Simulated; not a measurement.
# CHAl (singlet): correlated methods under varied settings at distance C2–H3 = 1.230 Å

Aim: run CHAl (singlet) at one geometry under a spread of methods and options, and see what each costs and gives.

The runs use an electronic-structure code, Gaussian basis; the settings change from run to run.

11 further runs of the same task are left out: 10 that didn't finish, 1 set aside as unsound or not needed.

### Step 1. The geometry

The geometry derives from a PBE0/def2-TZVP stationary point (not a proven minimum). One bond is set to the value named and the two fragments are kept rigid.

3 atoms, charge 0, spin multiplicity 1.

Atoms are counted from 1 here; the program's logs count them from 0.

Bond lengths: Al1–C2 1.850 Å, C2–H3 1.230 Å. Angles: Al1–C2–H3 134.6°.

### Step 2. BCCD(T) on RHF/def2-SVP

in.yaml reads:

```yaml
crystal:
  periodic: [false, false, false]
  atoms:
    - {symbol: Al, position_ang: [0.000000, 0.031486, 0.623619]}
    - {symbol: C, position_ang: [0.000000, -0.127104, -1.220058]}
    - {symbol: H, position_ang: [0.000000, 0.671738, -2.155339]}
basis:
  gaussian: {orbitals: def2-SVP}
magnetization: {spin_polarized: false}
correlation: {method: bccd_t, electrons: valence, diis_vectors: 2}
```

Command:

```console
> dft run in.yaml --threads 1 --pin off --events-out ev --progress --plain --max-ram 2393MiB
```

Output, cut to the lines that bear on the results:

```text
Functional definition: HF
  name "HF"
  cite "Fock, Z. Phys. 61, 126 (1930) doi:10.1007/BF01340294"
  parent pbe
[...]
356 factors; integrals over basis functions are off by at most 9.8e-4 eV
[...]
mean field -7620.86196873 eV, -280.0615117450 hartree, gradient 9.7e-7 eV, S^2 0.000000; 9 other end points of the search recorded, 0 dependent functions left out; unrestricted orbitals would lower it
determinant -7620.86196873 eV, -280.0615117450 hartree, with singles and doubles -7625.75009974 eV, -280.2411472465 hartree
determinant -7620.71797175 eV, -280.0562199537 hartree, with singles and doubles -7626.11552275 eV, -280.2545762945 hartree
determinant -7620.86196873 eV, -280.0615117450 hartree, with singles and doubles -7625.77239316 eV, -280.2419665144 hartree
determinant -7620.71797175 eV, -280.0562199537 hartree, with singles and doubles -7626.14657266 eV, -280.2557173574 hartree
[...]
unrestricted determinant -7622.30366174 eV, -280.1144929858 hartree, S^2 1.1986
6 core orbitals not correlated: weight in the atoms' cores, before any rotation towards them, 1.000 or more for the frozen orbitals, at most 0.000 for the correlated occupied ones
reference -7620.71797175 eV, -280.0562199537 hartree; 4, 4 occupied and 27, 27 virtual orbitals, 356 factors
second order -4.22099582 eV of doubles, -0.00000000 eV of singles
cycle   1  -5.31387333 eV  change    1.1e-1 eV  update   9.3e-2
[...]
cycle  28  -5.31606676 eV  change    6.1e-6 eV  update   5.6e-6
perturbative correction -0.45901754 eV, -0.0168685834 hartree
WARN: the results are in doubt because among natural orbitals full CI differs from the method by -0.105 eV
Total energy: -7626.49305605 eV, -280.2684503872 hartree
In doubt: among natural orbitals full CI differs from the method by -0.105 eV
```

Run time: 3.6 s. Hardware: 1 thread of Intel Xeon Platinum 8259CL at 2.50GHz, shared host.

From the report: correlation -5.7751 eV; largest double amplitude 0.17. Mind the lines of doubt at the end of the log.

### Step 3. NEVPT4(SD)(8,7)/6-31G

in.yaml, as its differences from that of step 2:

```diff
@@ -7,4 +7,3 @@
 basis:
-  gaussian: {orbitals: def2-SVP}
-magnetization: {spin_polarized: false}
-correlation: {method: bccd_t, electrons: valence, diis_vectors: 2}
+  gaussian: {orbitals: 6-31G}
+correlation: {method: fic_nevpt4_sd, electrons: all, active_space: {window: {electrons: 8, orbitals: 7}}}
```

Same command.

Output, cut to the lines that bear on the results:

```text
Functional definition: HF
  name "HF"
  cite "Fock, Z. Phys. 61, 126 (1930) doi:10.1007/BF01340294"
  parent pbe
[...]
297 factors; integrals over basis functions are off by at most 2.9e-4 eV
[...]
mean field -7622.70937998 eV, -280.1294028563 hartree, gradient 7.6e-7 eV, S^2 0.000000; 9 other end points of the search recorded, 0 dependent functions left out; unrestricted orbitals would lower it
reference -7622.70937998 eV, -280.1294028563 hartree; 10, 10 occupied and 14, 14 virtual orbitals, 297 factors
state -7625.20666207 eV, -280.2211762805 hartree
state -7625.20666207 eV, -280.2211762805 hartree; corrected -7627.06163420 eV, -280.2893452487 hartree
state -7625.06061692 eV, -280.2158092200 hartree
state -7625.06061692 eV, -280.2158092200 hartree; corrected -7627.03294862 eV, -280.2882910730 hartree
state -7625.20666207 eV, -280.2211762805 hartree; corrected -7627.06163420 eV, -280.2893452487 hartree
[...]
Total energy: -7627.06163420 eV, -280.2893452487 hartree
```

Wall time 5.5 s (1 thread of Intel Xeon Platinum 8259CL at 2.50GHz, shared host).

From the report: 625 determinants; active occupations 1.99, 1.97, 1.81, 1.69, 0.32, 0.19, 0.04.

### Step 4. MRCISD+Q(relaxed)(2,3)/6-31G

in.yaml, as its differences from that of step 3:

```diff
@@ -8,2 +8,2 @@
   gaussian: {orbitals: 6-31G}
-correlation: {method: fic_nevpt4_sd, electrons: all, active_space: {window: {electrons: 8, orbitals: 7}}}
+correlation: {method: fic_mrcisd_q_relaxed, electrons: outside_noble_gas, active_space: {window: {electrons: 2, orbitals: 3}}}
```

Same command.

Output, cut to the lines that bear on the results:

```text
Functional definition: HF
  name "HF"
  cite "Fock, Z. Phys. 61, 126 (1930) doi:10.1007/BF01340294"
  parent pbe
[...]
297 factors; integrals over basis functions are off by at most 2.9e-4 eV
[...]
mean field -7622.70937998 eV, -280.1294028563 hartree, gradient 7.6e-7 eV, S^2 0.000000; 9 other end points of the search recorded, 0 dependent functions left out; unrestricted orbitals would lower it
reference -7622.70937998 eV, -280.1294028563 hartree; 10, 10 occupied and 14, 14 virtual orbitals, 297 factors
state -7623.44003447 eV, -280.1562539134 hartree
contracted CI cycle   1: correlation 0.00000000 eV, 0.0000000000 hartree, residual 1.09e1 eV
contracted CI cycle   2: correlation -2.47379707 eV, -0.0909103654 hartree, residual 2.78e0 eV
contracted CI cycle   3: correlation -2.69937018 eV, -0.0992000243 hartree, residual 1.38e0 eV
[...]
contracted CI cycle  11: correlation -2.58363439 eV, -0.0949468127 hartree, residual 3.38e-2 eV
contracted CI cycle  12: correlation -2.58369395 eV, -0.0949490013 hartree, residual 1.98e-2 eV
contracted CI cycle  13: correlation -2.58371234 eV, -0.0949496772 hartree, residual 1.06e-2 eV
contracted CI cycle  14: correlation -2.58371752 eV, -0.0949498676 hartree, residual 5.68e-3 eV
contracted CI cycle  15: correlation -2.58371901 eV, -0.0949499222 hartree, residual 3.20e-3 eV
contracted CI cycle  16: correlation -2.58371942 eV, -0.0949499374 hartree, residual 1.47e-3 eV
contracted CI cycle  17: correlation -2.58371950 eV, -0.0949499403 hartree, residual 6.26e-4 eV
state -7623.32153620 eV, -280.1518991826 hartree; corrected -7626.14542919 eV, -280.2556753358 hartree
state -7623.44003447 eV, -280.1562539134 hartree; corrected -7626.69507602 eV, -280.2758744841 hartree
[...]
the orbitals are reached from a further start. From the first start the search ends at -7623.32042081 eV, -280.1518581926 hartree
Total energy: -7626.69507602 eV, -280.2758744841 hartree
```

Wall time 2.1 s (1 thread of Intel Xeon Platinum 8259CL at 2.50GHz, shared host).

From the report: 9 determinants; active occupations 1.33, 0.66, 0.02.

### Step 5. MP2 on RHF/6-31G

in.yaml, as its differences from that of step 4:

```diff
@@ -8,2 +8,3 @@
   gaussian: {orbitals: 6-31G}
-correlation: {method: fic_mrcisd_q_relaxed, electrons: outside_noble_gas, active_space: {window: {electrons: 2, orbitals: 3}}}
+magnetization: {spin_polarized: false}
+correlation: {method: mp2, electrons: outside_noble_gas}
```

Same command.

Output, cut to the lines that bear on the results:

```text
Functional definition: HF
  name "HF"
  cite "Fock, Z. Phys. 61, 126 (1930) doi:10.1007/BF01340294"
  parent pbe
[...]
297 factors; integrals over basis functions are off by at most 2.9e-4 eV
[...]
mean field -7622.70937998 eV, -280.1294028563 hartree, gradient 1.2e-9 eV, S^2 0.000000; 9 other end points of the search recorded, 0 dependent functions left out; unrestricted orbitals would lower it
[...]
unrestricted determinant -7624.10270888 eV, -280.1806067489 hartree, S^2 1.1731
6 core orbitals not correlated: weight in the atoms' cores, before any rotation towards them, 1.000 or more for the frozen orbitals, at most 0.000 for the correlated occupied ones
reference -7622.70937998 eV, -280.1294028563 hartree; 4, 4 occupied and 14, 14 virtual orbitals, 297 factors
second order -2.46935978 eV of doubles, -0.00000000 eV of singles
Total energy: -7625.17873977 eV, -280.2201501546 hartree
```

It took 0.51 s on 1 thread of Intel Xeon Platinum 8259CL at 2.50GHz, shared host.

### Step 6. BCCD on UHF/6-31G

in.yaml, as its differences from that of step 5:

```diff
@@ -7,4 +7,5 @@
 basis:
-  gaussian: {orbitals: 6-31G}
-magnetization: {spin_polarized: false}
-correlation: {method: mp2, electrons: outside_noble_gas}
+  gaussian: {orbitals: 6-31G, fitting: {mean_field: def2-universal-jkfit}}
+magnetization: {spin_polarized: true, initial_magnetization: 0}
+correlation: {method: bccd, electrons: all}
+output: {forces: true}
```

The command is unchanged.

Output, cut to the lines that bear on the results:

```text
Functional definition: HF
  name "HF"
  cite "Fock, Z. Phys. 61, 126 (1930) doi:10.1007/BF01340294"
  parent pbe
[...]
221 factors; integrals over basis functions are off by at most 7.2e-2 eV
[...]
mean field -7624.10242841 eV, -280.1805964417 hartree, gradient 1.4e-6 eV, S^2 1.173018; 27 other end points of the search recorded, 0 dependent functions left out
determinant -7624.10242841 eV, -280.1805964417 hartree, with singles and doubles -7627.37743687 eV, -280.3009507827 hartree
determinant -7624.08303634 eV, -280.1798837963 hartree, with singles and doubles -7627.38326468 eV, -280.3011649510 hartree
determinant -7623.75385309 eV, -280.1677865351 hartree, with singles and doubles -7626.74833673 eV, -280.2778317792 hartree
determinant -7623.66661332 eV, -280.1645805328 hartree, with singles and doubles -7626.73031586 eV, -280.2771695243 hartree
[...]
determinant -7623.23774187 eV, -280.1488197977 hartree, with singles and doubles -7627.37444529 eV, -280.3008408445 hartree
reference -7624.10242841 eV, -280.1805964417 hartree; 10, 10 occupied and 14, 14 virtual orbitals, 221 factors
second order -2.27672123 eV of doubles, -0.00000000 eV of singles
cycle   1  -3.36919613 eV  change    1.0e-2 eV  update   2.3e-2
[...]
cycle   8  -3.37107778 eV  change   -5.5e-8 eV  update   1.3e-8
WARN: the results are in doubt because among natural orbitals full CI differs from the method by +0.707 eV
[...]
Total energy: -7627.47350619 eV, -280.3044812653 hartree
Atom 0 at     0.000000     0.031486     0.623619 Å, force    -0.000000     0.055424     2.790832 eV/Å
Atom 1 at     0.000000    -0.127104    -1.220058 Å, force     0.000000     1.921487    -4.679255 eV/Å
Atom 2 at     0.000000     0.671738    -2.155339 Å, force    -0.000000    -1.976910     1.888423 eV/Å
Dipole moment:     0.000000     0.063198    -0.080408 e Å
In doubt: among natural orbitals full CI differs from the method by +0.707 eV
```

Run time: 11 s. Hardware: 1 thread of Intel Xeon Platinum 8259CL at 2.50GHz, shared host.

From the report: ⟨S²⟩ of the determinant 1.173 (pure singlet: 0.00); correlation -3.3711 eV; largest double amplitude 0.18. The determinant is far from a pure spin state, so its energy mixes those of several spin states (harmless only where they are near-degenerate, as at dissociation). Mind the lines of doubt at the end of the log.

### Step 7. CISD/6-31++G**

in.yaml reads:

```yaml
crystal:
  periodic: [false, false, false]
  atoms:
    - {symbol: Al, position_ang: [0.000000, 0.031486, 0.623619]}
    - {symbol: C, position_ang: [0.000000, -0.127104, -1.220058]}
    - {symbol: H, position_ang: [0.000000, 0.671738, -2.155339]}
basis:
  gaussian: {orbitals: "6-31++G**"}
correlation: {active_space: {ras: {orbitals: [10, 0, 38], electrons: 20, max_holes: 2, max_particles: 2}, fixed_orbitals: true}}
output: {forces: true}
```

Same command.

Output, cut to the lines that bear on the results:

```text
Functional definition: HF
  name "HF"
  cite "Fock, Z. Phys. 61, 126 (1930) doi:10.1007/BF01340294"
  parent pbe
[...]
407 factors; integrals over basis functions are off by at most 1.0e-3 eV
[...]
mean field -7623.59864132 eV, -280.1620826078 hartree, gradient 1.9e-6 eV, S^2 0.000000; 9 other end points of the search recorded, 0 dependent functions left out
reference -7623.59864132 eV, -280.1620826078 hartree; 10, 10 occupied and 38, 38 virtual orbitals, 407 factors
state -7628.54562064 eV, -280.3438807445 hartree
[...]
Total energy: -7628.54562064 eV, -280.3438807445 hartree
Atom 0 at     0.000000     0.031486     0.623619 Å, force    -0.000000     0.083793     2.868759 eV/Å
Atom 1 at     0.000000    -0.127104    -1.220058 Å, force     0.000000     2.222233    -5.192515 eV/Å
Atom 2 at     0.000000     0.671738    -2.155339 Å, force    -0.000000    -2.306026     2.323756 eV/Å
Dipole moment:     0.000000     0.312974    -0.165902 e Å
```

It took 14 s on 1 thread of Intel Xeon Platinum 8259CL at 2.50GHz, shared host; peak memory 0.27 GiB.

From the report: 115,479 determinants.

### Step 8. All runs side by side

Where basis and cores are those of an earlier FCI/6-31G run (-7627.0576 eV), and the state is the same kind, the miss against it is given. † marks a result that the program doubts.

| level | correlated | functions | energy (eV) | from FCI (meV) | time |
| --- | --- | --- | --- | --- | --- |
| BCCD(T) on RHF/def2-SVP † | valence | 37 | -7626.4931 |  | 3.6 s |
| NEVPT4(SD)(8,7)/6-31G | all | 24 | -7627.0616 |  | 5.5 s |
| MRCISD+Q(relaxed)(2,3)/6-31G | outside noble gas | 24 | -7626.6951 | 362.5 | 2.1 s |
| MP2 on RHF/6-31G | outside noble gas | 24 | -7625.1787 | 1878.8 | 0.51 s |
| BCCD on UHF/6-31G † | all | 24 | -7627.4735 |  | 11 s |
| CISD/6-31++G** | all | 48 | -7628.5456 |  | 14 s |

### Step 9. Results

| quantity | value |
| --- | --- |
| runs | 6 |
| quickest | MP2 on RHF/6-31G, 0.51 s |
| slowest | CISD/6-31++G**, 14 s |

In words: Total energies in different bases, with other cores or another treatment of relativity can't be set against each other. CISD/6-31++G** took 28 times as long as MP2 on RHF/6-31G; the jobs differ in more than the method. Among the correlated runs with a miss given, it spans +363 to +1879 meV.
